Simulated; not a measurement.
In r²SCAN in a plane-wave PAW code, PdS$_{2}$ in the orthorhombic phase (Pbca; Pd on 4a, S on 8c) relaxes to a = 5.480 Å, b = 5.568 Å, c = 7.891 Å. Pd has 4 nearest neighbours from 2.33 Å (square planar). Against the elements it lies at -0.35 eV/atom, with no fitted shifts.

The Kohn–Sham gap is 0.37 eV (indirect).

Measured, for comparison: gap (eV) 0.70 [indirect, bulk, cited; temperature not stated; as given in Two-dimensional noble-metal chalcogenides and phosphochalcogenides, Angew. Chem. Int. Ed. (2020), anie201914886, PMC7463173] against 0.37 (no spin–orbit coupling). The calculation is for a static lattice.

The workflow started from a Materials Project entry (that database holds measured and hypothetical structures alike); the Crystallography Open Database files this formula in space group No. 61, but the cells were not matched. Whether it is the stable phase at ambient conditions was not checked. Symmetry was held in the r²SCAN relaxation; whether a distortion lowers the energy is not shown. The run is not spin-polarised. A crystal of weakly bound layers computed without a dispersion correction: the cell and the soft elastic constants depend strongly on that. The references are the lowest solids computed at this level, not always the standard phases. Scalar-relativistic: spin–orbit coupling is off unless named, which matters more the heavier the elements.

Potentials: the later of the program's two PAW sets.
